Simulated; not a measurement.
# SiPNH (quartet): correlated methods under varied settings

What do other methods and options give for SiPNH (quartet) at this geometry, and how long do they take?

The runs use an electronic-structure code, Gaussian basis; the settings change from run to run.

27 further runs of the same task are left out: 2 for a known fault of the program, 11 that didn't finish, 14 set aside as unsound or not needed. Runs told in other sessions of the task aren't counted.

## Step 1: What is computed

The geometry is a PBE0/def2-TZVP stationary point (not a proven minimum) of the parent state, kept for this charge and spin.

4 atoms, charge 0, spin multiplicity 4.

Atoms are counted from 1 here; the program's logs count them from 0.

Bond lengths: P1–N2 1.637 Å, P1–H4 1.435 Å, N2–Si3 1.581 Å. Angles: N2–P1–H4 98.3°, P1–N2–Si3 172.7°.

## Step 2: CCSD on ROHF/cc-pVDZ

The input, in.yaml:

```yaml
crystal:
  periodic: [false, false, false]
  atoms:
    - {symbol: P, position_ang: [0.000000, -0.087651, 1.520772]}
    - {symbol: N, position_ang: [0.000000, 0.068024, -0.109044]}
    - {symbol: Si, position_ang: [0.000000, 0.015891, -1.689645]}
    - {symbol: H, position_ang: [0.000000, 1.305416, 1.863064]}
basis:
  gaussian: {orbitals: cc-pVDZ}
magnetization: {spin_polarized: false, initial_magnetization: 3}
correlation: {method: ccsd, electrons: valence, diis_vectors: 4}
```

Started as:

```sh
$ dft run in.yaml --threads 1 --pin off --events-out ev --progress --plain --max-ram 2393MiB
```

Standard output, cut to the lines that bear on the results:

```text
Functional definition: HF
  name "HF"
  cite "Fock, Z. Phys. 61, 126 (1930) doi:10.1007/BF01340294"
  parent pbe
[...]
556 factors; integrals over basis functions are off by at most 1.4e-3 eV
[...]
mean field -18627.74775960 eV, -684.5571038242 hartree, gradient 2.7e-6 eV, S^2 3.750000; 22 other end points of the search recorded, 0 dependent functions left out
[...]
determinant -18627.74775960 eV, -684.5571038242 hartree, with singles and doubles -18637.24901133 eV, -684.9062683854 hartree
determinant -18627.29467157 eV, -684.5404531463 hartree, with singles and doubles -18636.81225376 eV, -684.8902178407 hartree
determinant -18626.74808298 eV, -684.5203663862 hartree, with singles and doubles -18636.48239818 eV, -684.8780958715 hartree
determinant -18626.74541327 eV, -684.5202682762 hartree, with singles and doubles -18636.47111189 eV, -684.8776811081 hartree
determinant -18626.70090756 eV, -684.5186327214 hartree, with singles and doubles -18635.71759776 eV, -684.8499899746 hartree
determinant -18626.55402549 eV, -684.5132349050 hartree, with singles and doubles -18636.48004774 eV, -684.8780094946 hartree
determinant -18626.47710794 eV, -684.5104082370 hartree, with singles and doubles -18636.04921070 eV, -684.8621765253 hartree
determinant -18626.39761303 eV, -684.5074868531 hartree, with singles and doubles -18635.42216673 eV, -684.8391330846 hartree
determinant -18623.96495026 eV, -684.4180881453 hartree, with singles and doubles -18634.21075918 eV, -684.7946146781 hartree
determinant -18627.74775960 eV, -684.5571038242 hartree, with singles and doubles -18637.25880029 eV, -684.9066281229 hartree
determinant -18627.29467157 eV, -684.5404531463 hartree, with singles and doubles -18636.82798071 eV, -684.8907957953 hartree
11 core orbitals not correlated: weight in the atoms' cores, before any rotation towards them, 1.000 or more for the frozen orbitals, at most 0.000 for the correlated occupied ones
reference -18627.74775960 eV, -684.5571038242 hartree; 9, 6 occupied and 35, 38 virtual orbitals, 556 factors
second order -8.00718208 eV of doubles, -0.21516783 eV of singles
cycle   1  -9.51104365 eV  change   -3.0e-6 eV  update   4.2e-6
Total energy: -18637.25880325 eV, -684.9066282315 hartree
```

Run time: 21 s. Hardware: 1 thread of Arm Neoverse V1, shared host.

From the report: correlation -9.5110 eV; T1 0.055; largest double amplitude 0.05.

## Step 3: BCCD on ROHF/cc-pVDZ

Edit in.yaml of step 2 so:

```diff
@@ -10,2 +10,4 @@
 magnetization: {spin_polarized: false, initial_magnetization: 3}
-correlation: {method: ccsd, electrons: valence, diis_vectors: 4}
+correlation: {method: bccd, electrons: outside_noble_gas}
+scf: {lower_state_search: off}
+output: {forces: true}
```

Same command.

Standard output, cut to the lines that bear on the results:

```text
Functional definition: HF
  name "HF"
  cite "Fock, Z. Phys. 61, 126 (1930) doi:10.1007/BF01340294"
  parent pbe
[...]
556 factors; integrals over basis functions are off by at most 1.4e-3 eV
[...]
mean field -18627.74775960 eV, -684.5571038242 hartree, gradient 2.7e-6 eV, S^2 3.750000; 0 other end points of the search recorded, 0 dependent functions left out
11 core orbitals not correlated: weight in the atoms' cores, before any rotation towards them, 1.000 or more for the frozen orbitals, at most 0.000 for the correlated occupied ones
reference -18627.74775960 eV, -684.5571038242 hartree; 9, 6 occupied and 35, 38 virtual orbitals, 556 factors
second order -8.00718208 eV of doubles, -0.21516783 eV of singles
cycle   1  -8.97228742 eV  change   -7.5e-1 eV  update   1.1e-1
[...]
cycle  24  -9.47175259 eV  change    1.7e-7 eV  update   1.1e-7
[...]
Total energy: -18637.21951218 eV, -684.9051843117 hartree
Atom 0 at     0.000000    -0.087651     1.520772 Å, force    -0.000000    -0.154077    -0.077024 eV/Å
Atom 1 at     0.000000     0.068024    -0.109044 Å, force     0.000000     0.191649     7.520248 eV/Å
Atom 2 at     0.000000     0.015891    -1.689645 Å, force    -0.000000    -0.262292    -7.603442 eV/Å
Atom 3 at     0.000000     1.305416     1.863064 Å, force     0.000000     0.224720     0.160219 eV/Å
Dipole moment:     0.000000     0.089141     0.570747 e Å
Checks for a lower state left out: starts, cluster_reference, orbital_swaps, neighbouring_geometries, increment
```

Run time: 11 s. Hardware: 1 thread of Arm Neoverse V1, shared host.

From the report: correlation -9.4718 eV; largest double amplitude 0.07.

## Step 4: CCSD on UHF/cc-pVDZ

Edit in.yaml of step 3 so:

```diff
@@ -9,5 +9,4 @@
   gaussian: {orbitals: cc-pVDZ}
-magnetization: {spin_polarized: false, initial_magnetization: 3}
-correlation: {method: bccd, electrons: outside_noble_gas}
-scf: {lower_state_search: off}
+magnetization: {spin_polarized: true, initial_magnetization: 3}
+correlation: {method: ccsd, electrons: outside_noble_gas}
 output: {forces: true}
```

Same command.

Standard output, cut to the lines that bear on the results:

```text
Functional definition: HF
  name "HF"
  cite "Fock, Z. Phys. 61, 126 (1930) doi:10.1007/BF01340294"
  parent pbe
[...]
556 factors; integrals over basis functions are off by at most 1.4e-3 eV
[...]
mean field -18628.13059788 eV, -684.5711728716 hartree, gradient 2.1e-6 eV, S^2 3.804926; 23 other end points of the search recorded, 0 dependent functions left out
determinant -18628.13059788 eV, -684.5711728716 hartree, with singles and doubles -18637.25553814 eV, -684.9065082413 hartree
determinant -18627.68471446 eV, -684.5547869583 hartree, with singles and doubles -18636.82360244 eV, -684.8906348969 hartree
determinant -18627.39953532 eV, -684.5443068182 hartree, with singles and doubles -18636.49843105 eV, -684.8786850686 hartree
determinant -18627.08106874 eV, -684.5326033871 hartree, with singles and doubles -18635.72415122 eV, -684.8502308096 hartree
[...]
11 core orbitals not correlated: weight in the atoms' cores, before any rotation towards them, 1.000 or more for the frozen orbitals, at most 0.000 for the correlated occupied ones
reference -18628.13059788 eV, -684.5711728716 hartree; 9, 6 occupied and 35, 38 virtual orbitals, 556 factors
second order -7.78963510 eV of doubles, -0.00000000 eV of singles
cycle   1  -9.13567885 eV  change   -6.6e-7 eV  update   4.3e-6
[...]
cycle  10  -9.13567671 eV  change   -4.3e-8 eV  update   1.0e-7
[...]
Total energy: -18637.26627458 eV, -684.9069027982 hartree
Atom 0 at     0.000000    -0.087651     1.520772 Å, force     0.000000    -0.153681    -0.063759 eV/Å
Atom 1 at     0.000000     0.068024    -0.109044 Å, force    -0.000000     0.175126     7.505823 eV/Å
Atom 2 at     0.000000     0.015891    -1.689645 Å, force     0.000000    -0.258924    -7.619816 eV/Å
Atom 3 at     0.000000     1.305416     1.863064 Å, force    -0.000000     0.237479     0.177751 eV/Å
Dipole moment:    -0.000000     0.087130     0.574641 e Å
```

Wall time 31 s (1 thread of Arm Neoverse V1, shared host).

From the report: ⟨S²⟩ of the determinant 3.805 (pure quartet: 3.75); correlation -9.1357 eV; T1 0.048; largest double amplitude 0.05.

## Step 5: CCSD(T)/cc-pVDZ

Edit in.yaml of step 4 so:

```diff
@@ -9,4 +9,5 @@
   gaussian: {orbitals: cc-pVDZ}
-magnetization: {spin_polarized: true, initial_magnetization: 3}
-correlation: {method: ccsd, electrons: outside_noble_gas}
-output: {forces: true}
+magnetization: {spin_polarized: false, initial_magnetization: 3}
+hamiltonian: {xc: {name: r2SCAN}}
+correlation: {method: ccsd_t, electrons: outside_noble_gas, diis_vectors: 1}
+scf: {omitted_lower_state_checks: [cluster_reference]}
```

The command is unchanged.

Standard output, cut to the lines that bear on the results:

```text
Functional definition: r2SCAN
  name "r2SCAN"
  cite "Furness, Kaplan, Ning, Perdew & Sun, J. Phys. Chem. Lett. 11, 8208 (2020) doi:10.1021/acs.jpclett.0c02405"
  cite "Furness, Kaplan, Ning, Perdew & Sun, J. Phys. Chem. Lett. 11, 9248 (2020) doi:10.1021/acs.jpclett.0c03077"
  parent r2scan
[...]
556 factors; integrals over basis functions are off by at most 1.4e-3 eV
[...]
mean field -18665.38375163 eV, -685.9402010208 hartree, gradient 4.8e-6 eV, S^2 3.750000; 11 other end points of the search recorded, 0 dependent functions left out
11 core orbitals not correlated: weight in the atoms' cores, before any rotation towards them, 1.000 or more for the frozen orbitals, at most 0.000 for the correlated occupied ones
reference -18626.80818693 eV, -684.5225751656 hartree; 9, 6 occupied and 35, 38 virtual orbitals, 556 factors
second order -9.42933336 eV of doubles, -0.56429313 eV of singles
cycle   1  -9.72278951 eV  change    2.8e-1 eV  update   1.2e-1
[...]
cycle  60  -10.30067676 eV  change    7.5e-7 eV  update   1.3e-5
perturbative correction -0.44192354 eV, -0.0162403906 hartree
Total energy: -18637.55078723 eV, -684.9173584450 hartree
Checks for a lower state left out: cluster_reference
```

Wall time 37 s (1 thread of Arm Neoverse V1, shared host).

From the report: correlation -10.7426 eV; T1 0.032; largest double amplitude 0.07. The orbitals are Kohn-Sham ones, so correlation energy and T1 don't compare with those on Hartree-Fock orbitals.

## Step 6: The runs in one table

```tsv
level	correlated	functions	energy (eV)	time
CCSD on ROHF/cc-pVDZ	valence	55	-18637.2588	21 s
BCCD on ROHF/cc-pVDZ	outside noble gas	55	-18637.2195	11 s
CCSD on UHF/cc-pVDZ	outside noble gas	55	-18637.2663	31 s
CCSD(T)/cc-pVDZ (on r2SCAN orbitals)	outside noble gas	55	-18637.5508	37 s
```

## Step 7: Results

```
quantity                                       value
    runs                                           4
quickest                  BCCD on ROHF/cc-pVDZ, 11 s
 slowest  CCSD(T)/cc-pVDZ (on r2SCAN orbitals), 37 s
```

**Reading.** Total energies in different bases, with other cores or another treatment of relativity can't be set against each other. CCSD(T)/cc-pVDZ (on r2SCAN orbitals) took 3 times as long as BCCD on ROHF/cc-pVDZ; the jobs differ in more than the method.
